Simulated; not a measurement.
## Data sheet: Nb3Sn (DFT)

Nb3Sn (A15 (Cr3Si type), Pm-3n), a = b = c = 5.2586 Å, α = β = γ = 90.00°.

Space group Pm-3n (No. 223), A15 (Cr3Si type); conventional cell a = b = c = 5.259 Å, α = β = γ = 90.00°.

Method: the unnamed program at the PBEsol level (PAW). The cell and atoms are relaxed at this level. Other levels are named where they apply.

Cell and energy:

```yaml
volume_per_atom: 18.18 Å³
density: 9.08 g/cm³
Formation energy from the elements (no fitted shifts): -0.21 eV/atom
```

Electronic structure:

```yaml
electronic_character: metallic (no gap)
Density of states at the Fermi level: 2.1 states/eV per atom (mean over ±0.08 eV)
Gap with spin–orbit coupling: none (metallic)
```

Mechanics:

```yaml
Bulk modulus (Birch–Murnaghan fit): 176 GPa
Pressure derivative B′: 4.2
Elastic constants (relaxed ions, GPa): C11 = 271, C12 = 129, C44 = 33.6
mechanical_stability: stable (all eigenvalues of C positive)
hill_bulk_and_shear_moduli: 176 and 45.6 GPa
Young's modulus: 126 GPa
Poisson's ratio: 0.38
debye_temperature_from_the_elastic_constants: 287 K
```

Phonons:

```yaml
highest_zone_centre_frequency: 209 cm⁻¹
zone_centre_stability: no imaginary mode at Γ
```

Measured values beside these (the calculation is for a static lattice, so differences also hold thermal and zero-point effects unless the basis says static lattice):

| quantity | measured | PBEsol | basis and source |
|---|---|---|---|
| a (Å) | 5.289 | 5.259 | temperature not stated; as given in arXiv:2406.00817 |
| B₀ (GPa) | 165 | 176 | 0 K or low temperature; 4 K; as given in Z. W. Lu, Barry M. Klein, Physical Review Letters (1997), arXiv:cond-mat/9704251 |
| K_Hill (GPa) | 160 | 176 | room temperature; 300 K; as given in Z. W. Lu, Barry M. Klein, Physical Review Letters (1997), arXiv:cond-mat/9704251 |
| C44 (GPa) | 39.6 | 33.6 | room temperature; 300 K; as given in Z. W. Lu, Barry M. Klein, Physical Review Letters (1997), arXiv:cond-mat/9704251 |
| ΔH_f (eV/atom) | -0.16 | -0.21 | room temperature; 298 K; as given in Amanda Wang, Ryan Kingsbury, Matthew McDermott et al., Scientific Reports (2021), doi:10.1038/s41598-021-94550-5 |

The cell was relaxed with PBEsol under the symmetry of its start. The run is not spin-polarised. As this level gives no gap, shear constants depend on the k-mesh and smearing (Fermi–Dirac, 0.1 eV here). As this level gives no gap, phonon frequencies hold no LO–TO term and depend on the k-mesh and smearing (Fermi–Dirac, 0.1 eV here). The references are the lowest solids computed at this level, not always the standard phases. Spin–orbit coupling is left out wherever it is not named.

Potentials: the later of the program's two PAW sets.
